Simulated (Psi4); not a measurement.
**SiO (SMILES O=[Si]): PBE/cc-pVDZ-DK (sfX2C, sweep point 1)**

What is the vertical ionisation energy of SiO at PBE/cc-pVDZ-DK (sfX2C, sweep point 1)? 

Program for the calculation: Psi4 1.11.

**What is known from experiment.**

The adiabatic ionisation energy of gaseous SiO is estimated as $11.59 \pm 0.01$ eV from 1+1 REMPI of a laser-ablated plume in a Paul trap, allowing for a lowering of the threshold by the trap field of at most about 17 meV [1]. An earlier photoelectron value, quoted in the same work, is $11.61 \pm 0.01$ eV [1]. The two agree within their uncertainties, though the photoelectron value is reported to disagree with an earlier fit to a Rydberg series [1].

The $A\,^1\Pi \leftarrow X\,^1\Sigma^+$ absorption of SiO in solid neon is a vibrational progression that starts at about 235 nm at 6 K [2] and extends to shorter wavelengths. A very weak progression from laser-vaporised $\mathrm{Mg_2SiO_4}$, also in neon, originates at 234 nm at 6.3 K [3]. In the gas, REMPI places the (5,0) band at 213.977 nm and the (6,0) band at 210.47 nm [1]. These are origins and single vibronic bands, not vertical excitation energies.

The Si–O stretching fundamental in solid neon lies at 1228 $\mathrm{cm^{-1}}$ at 6.3 K [3]; a second study, at 6.5 K, finds 1228.5 $\mathrm{cm^{-1}}$ in one experiment and 1228.0 $\mathrm{cm^{-1}}$ in the others [4]. Anharmonicity puts the harmonic wavenumber of the free molecule roughly 12 $\mathrm{cm^{-1}}$ above its fundamental.

Sources

[1] "IP determination and 1+1 REMPI spectrum of SiO at 210-220 nm with implications for SiO$^{+}$ ion trap loading" (2017, arXiv:1710.08905)
[2] "Formation of silicon oxide grains at low temperature" (2013, arXiv:1312.5517)
[3] "Cold condensation of dust in the ISM" (2015, arXiv:1502.00388)
[4] "Separate silicate and carbonaceous solids formed from mixed atomic and molecular species diffusing in neon ice" (2020, arXiv:2002.10728)

This is context; the session makes no direct comparison.

### Step 1. Starting point

The species is SiO (2 atoms), meant as a singlet with charge 0. As SMILES, `O=[Si]`. Geometry: relaxed at PBE0-D4/def2-TZVP.

Bond lengths: O1–Si2 1.509 Å.

### Step 2. The energy at PBE/cc-pVDZ-DK (sfX2C, sweep point 1)

job.py

```python
import psi4

psi4.set_memory('1600 MB')
psi4.set_num_threads(1)
psi4.set_output_file('osi.out', False)

m = psi4.geometry("""
0 1
O     -0.640700     0.231500    -0.324000
Si     0.640700    -0.231500     0.324000
symmetry c1
""")

options = {'basis': 'cc-pVDZ-DK', 'reference': 'rks', 'puream': True, 'scf_type': 'pk', 'dft_radial_points': 99, 'dft_spherical_points': 590, 'relativistic': 'x2c'}
psi4.set_options(options)

energy_value = psi4.energy("pbe", molecule=m)
print('E =', round(energy_value, 9))
```

Launch:

```console
python job.py
```

osi.out:

```text
[...]
  Running in c1 symmetry.
[...]
  Nuclear repulsion =   39.283332351226669
[...]
  Multiplicity = 1
[...]
  Nalpha       = 11
  Nbeta        = 11
[...]
    Number of basis functions: 32
[...]
    WARNING: The X2C and Dirac Hamiltonians have substatially different eigenvalues!
             This is probably caused by the recontraction of the basis set.
[...]
   @RKS iter   1:  -364.82820854441275   -1.26463e-01   2.72054e-02 ADIIS/DIIS
[...]
   @RKS iter   9:  -365.15531331363059   -1.31615e-09   4.73572e-07 DIIS
[...]
    Orbital Energies [Eh]
    ---------------------
    Doubly Occupied:
       1A    -65.602460     2A    -18.767465     3A     -5.112241
       4A     -3.500436     5A     -3.500436     6A     -3.494962
       7A     -0.864907     8A     -0.388742     9A     -0.292375
      10A     -0.292375    11A     -0.264587
[...]
  @RKS Final Energy:  -365.15531331363059
   => Energetics <=
    Nuclear Repulsion Energy =             39.2833323512266688
    One-Electron Energy =                -583.8835294783420977
    Two-Electron Energy =                 208.7614514158923384
    DFT Exchange-Correlation Energy =     -29.3165676024075523
    Empirical Dispersion Energy =           0.0000000000000000
    VV10 Nonlocal Energy =                  0.0000000000000000
    Total Energy =                       -365.1553133136305860
[...]
 Multipole Moments:
 ------------------------------------------------------------------------------------
     Multipole            Electronic (a.u.)      Nuclear  (a.u.)        Total (a.u.)
 ------------------------------------------------------------------------------------
 L = 1.  Multiply by 2.5417464519 to convert [e a0] to [Debye]
 Dipole X            :         -0.0000000            0.0000000           -0.0000000
 Dipole Y            :          0.0000000            0.0000000            0.0000000
 Dipole Z            :          0.9342768            0.0073522            0.9416290
 Magnitude           :                                                    0.9416290
[...]
```

The script printed:

```text
E = -365.155313314
```

Wall time 5.1 s (1 thread of AMD EPYC 7B13 (Zen 3), shared host); peak memory 0.39 GiB.

### Step 3. The doublet cation at the same level

run.py

```python
import psi4

psi4.set_memory('1600 MB')
psi4.set_num_threads(1)
psi4.core.set_output_file('osi.out', False)

m = psi4.geometry("""
1 2
O     -0.640700     0.231500    -0.324000
Si     0.640700    -0.231500     0.324000
units angstrom
symmetry c1
""")

psi4.set_options({
    'basis': 'cc-pVDZ-DK',
    'reference': 'uks',
    'puream': True,
    'scf_type': 'pk',
    'dft_radial_points': 99,
    'dft_spherical_points': 590,
    'maxiter': 150,
    'relativistic': 'x2c',
})

e, wfn = psi4.energy('PBE', molecule=m, return_wfn=True)
print(f'PBE energy: {e:.10f} Eh')
```

Launch:

```console
python run.py
```

osi.out:

```text
[...]
  Running in c1 symmetry.
[...]
  Nuclear repulsion =   39.283332351226669
[...]
  Multiplicity = 2
[...]
  Nalpha       = 11
  Nbeta        = 10
[...]
    Number of basis functions: 32
[...]
    WARNING: The X2C and Dirac Hamiltonians have substatially different eigenvalues!
             This is probably caused by the recontraction of the basis set.
[...]
   @UKS iter   1:  -364.40307501611557    2.98671e-01   2.58658e-02 ADIIS/DIIS
[...]
   @UKS iter  11:  -364.74414182771659   -8.13611e-09   1.36325e-07 DIIS
[...]
   @S^2 Observed:                7.540589733E-01
[...]
    Orbital Energies [Eh]
    ---------------------
    Alpha Occupied:
       1A    -65.996810     2A    -19.124767     3A     -5.494830
       4A     -3.883195     5A     -3.881739     6A     -3.881739
       7A     -1.210969     8A     -0.735995     9A     -0.617554
      10A     -0.610236    11A     -0.610236
    Alpha Virtual:
      12A     -0.396638    13A     -0.396638    14A     -0.254763
      15A     -0.036566    16A      0.012615    17A      0.012615
      18A      0.021972    19A      0.021972    20A      0.061235
      21A      0.093112    22A      0.093112    23A      0.374098
      24A      0.677964    25A      0.687519    26A      0.687519
[...]
  @UKS Final Energy:  -364.74414182771659
   => Energetics <=
    Nuclear Repulsion Energy =             39.2833323512266688
    One-Electron Energy =                -576.0856272584539965
    Two-Electron Energy =                 201.0511781379940999
    DFT Exchange-Correlation Energy =     -28.9930250584833864
    Empirical Dispersion Energy =           0.0000000000000000
    VV10 Nonlocal Energy =                  0.0000000000000000
    Total Energy =                       -364.7441418277165894
[...]
 Multipole Moments:
 ------------------------------------------------------------------------------------
     Multipole            Electronic (a.u.)      Nuclear  (a.u.)        Total (a.u.)
 ------------------------------------------------------------------------------------
 L = 1.  Multiply by 2.5417464519 to convert [e a0] to [Debye]
 Dipole X            :         -0.0000000            0.0000000           -0.0000000
 Dipole Y            :         -0.0000000            0.0000000           -0.0000000
 Dipole Z            :          1.6500215            0.0073522            1.6573738
 Magnitude           :                                                    1.6573738
[...]
```

On the terminal:

```text
PBE energy: -364.7441418277 Eh
```

Wall time 6 s (1 thread of AMD EPYC 7B13 (Zen 3), shared host); peak memory 0.39 GiB.

### Step 4. Results

Level: PBE/cc-pVDZ-DK (sfX2C, sweep point 1).

| quantity | value |
| --- | --- |
| singlet SiO: total energy | -365.15531 Eh |
| singlet SiO: dipole moment | 2.39 D |
| singlet SiO: HOMO energy | -7.20 eV |
| singlet SiO: LUMO energy | -2.49 eV |
| singlet SiO: HOMO–LUMO gap | 4.71 eV |
| doublet cation: total energy | -364.74414 Eh |
| doublet cation: HOMO energy (highest over α and β) | -16.33 eV |
| doublet cation: LUMO energy (lowest over α and β) | -15.16 eV |
| doublet cation: ⟨S²⟩ | 0.754 |
| vertical ionisation energy (to the doublet cation) | 11.189 eV |

The vertical ionisation energy comes to 11.19 eV (1080 kJ/mol). −ε(HOMO) before ionisation, 7.20 eV, is 3.99 eV below this ionisation energy.
